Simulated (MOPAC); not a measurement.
Input for MOPAC: AM1 on CH4 (SMILES C).

```
AM1 1SCF PRECISE CHARGE=0 THREADS=1
CH4

C      0.13631089 1     0.14782572 1    -0.19393894 1
H     -0.86372106 1     0.55475764 1    -0.04579590 1
H      0.82235242 1     0.58571681 1     0.52953990 1
H      0.11510911 1    -0.93379335 1    -0.06693690 1
H      0.47309810 1     0.38527346 1    -1.20189512 1
```

The log:

```
*******************************************************************************
 **                                                                           **
 **                              MOPAC v23.2.5                                **
 **                                                                           **
 *******************************************************************************
 ** MOPAC's Digital Object Identifier: https://doi.org/10.5281/zenodo.6511958 **
 **                                                                           **
 ** Please cite the open-source release paper for use of this MOPAC version:  **
 ** J. E. Moussa and J. J. P. Stewart (2026)                                  **
 ** MOPAC: An open-source semiempirical molecular orbital program             **
 ** J. Open Source Softw., 11(119), 8025, https://doi.org/10.21105/joss.08025 **
 *******************************************************************************

                              AM1 CALCULATION RESULTS

 *******************************************************************************
 *  AM1        - The AM1 Hamiltonian to be used
 *
 *
 *
 *                 CHARGE ON SYSTEM = 0
 *
 *
 *
 *  PRECISE    - TIGHTER CRITERIA TO BE USED
 *  1SCF       - DO 1 SCF AND THEN STOP
 *  THREADS=1  - MULTI-THREADING NOT USED
 *  T=         - A TIME OF 172800.0 SECONDS REQUESTED
 *  DUMP=N     - RESTART FILE WRITTEN EVERY 7200.0 SECONDS REQUESTED
 *******************************************************************************
AM1 1SCF PRECISE CHARGE=0 THREADS=1
 CH4

   ATOM   CHEMICAL          X               Y               Z
  NUMBER   SYMBOL      (ANGSTROMS)     (ANGSTROMS)     (ANGSTROMS)

     1       C          0.13631089  *   0.14782572  *  -0.19393894  *
     2       H         -0.86372106  *   0.55475764  *  -0.04579590  *
     3       H          0.82235242  *   0.58571681  *   0.52953990  *
     4       H          0.11510911  *  -0.93379335  *  -0.06693690  *
     5       H          0.47309810  *   0.38527346  *  -1.20189512  *



          CARTESIAN COORDINATES

    NO.       ATOM           X           Y           Z

     1         C          0.1363      0.1478     -0.1939
     2         H         -0.8637      0.5548     -0.0458
     3         H          0.8224      0.5857      0.5295
     4         H          0.1151     -0.9338     -0.0669
     5         H          0.4731      0.3853     -1.2019

  H: (AM1): M.J.S. DEWAR ET AL, J. AM. CHEM. SOC. 107 3902-3909 (1985)
  C: (AM1): M.J.S. DEWAR ET AL, J. AM. CHEM. SOC. 107 3902-3909 (1985)

           Empirical Formula: C H4  =     5 atoms



      MOLECULAR POINT GROUP   :   C1


      RHF CALCULATION, NO. OF DOUBLY OCCUPIED LEVELS = 4


 -------------------------------------------------------------------------------
 AM1 1SCF PRECISE CHARGE=0 THREADS=1
 CH4



     1SCF WAS SPECIFIED, SO BFGS WAS NOT USED
     SCF FIELD WAS ACHIEVED


                              AM1 CALCULATION
                                                       MOPAC v23.2.5 Linux




          FINAL HEAT OF FORMATION =         -7.86896 KCAL/MOL =     -32.92372 KJ/MOL


          COSMO AREA              =         54.81 SQUARE ANGSTROMS
          COSMO VOLUME            =         37.04 CUBIC ANGSTROMS

          IONIZATION POTENTIAL    =         13.408789 EV
          HOMO LUMO ENERGIES (EV) =        -13.409  4.738
          NO. OF FILLED LEVELS    =          4
          MOLECULAR WEIGHT        =         16.0426         POINT GROUP:  C1

          MOLECULAR DIMENSIONS (Angstroms)

            Atom       Atom       Distance
            H     3    H     2     1.78180
            H     4    H     5     1.77657
            H     3    H     4     1.25703


          SCF CALCULATIONS        =          1





   ATOM   CHEMICAL          X               Y               Z
  NUMBER   SYMBOL      (ANGSTROMS)     (ANGSTROMS)     (ANGSTROMS)

     1       C          0.13631089  *   0.14782572  *  -0.19393894  *
     2       H         -0.86372106  *   0.55475764  *  -0.04579590  *
     3       H          0.82235242  *   0.58571681  *   0.52953990  *
     4       H          0.11510911  *  -0.93379335  *  -0.06693690  *
     5       H          0.47309810  *   0.38527346  *  -1.20189512  *

                             CARTESIAN COORDINATES

   1    C        0.136310890     0.147825720    -0.193938940
   2    H       -0.863721060     0.554757640    -0.045795900
   3    H        0.822352420     0.585716810     0.529539900
   4    H        0.115109110    -0.933793350    -0.066936900
   5    H        0.473098100     0.385273460    -1.201895120


           Empirical Formula: C H4  =     5 atoms



      MOLECULAR POINT GROUP   :   C1


                  EIGENVALUES
 -29.32346 -13.43813 -13.42713 -13.40879   4.73793   4.74911   4.75454   5.37545


              NET ATOMIC CHARGES AND DIPOLE CONTRIBUTIONS

  ATOM NO.   TYPE          CHARGE      No. of ELECS.   s-Pop       p-Pop
    1          C          -0.262046        4.2620     1.21731     3.04473
    2          H           0.065747        0.9343     0.93425
    3          H           0.065824        0.9342     0.93418
    4          H           0.065638        0.9344     0.93436
    5          H           0.064836        0.9352     0.93516
 DIPOLE           X         Y         Z       TOTAL
 POINT-CHG.    -0.001    -0.000     0.002     0.002
 HYBRID         0.001     0.000    -0.004     0.004
 SUM            0.000     0.000    -0.002     0.002


          ATOMIC ORBITAL ELECTRON POPULATIONS

     Atom    s        px        py        pz
    1  C   1.21731   1.01481   1.01482   1.01510
    2  H   0.93425
    3  H   0.93418
    4  H   0.93436
    5  H   0.93516

 **********************
 *                    *
 * JOB ENDED NORMALLY *
 *                    *
 **********************




 == MOPAC DONE ==
```

The run finished.

Cost: around 0.03 core-seconds (rough).
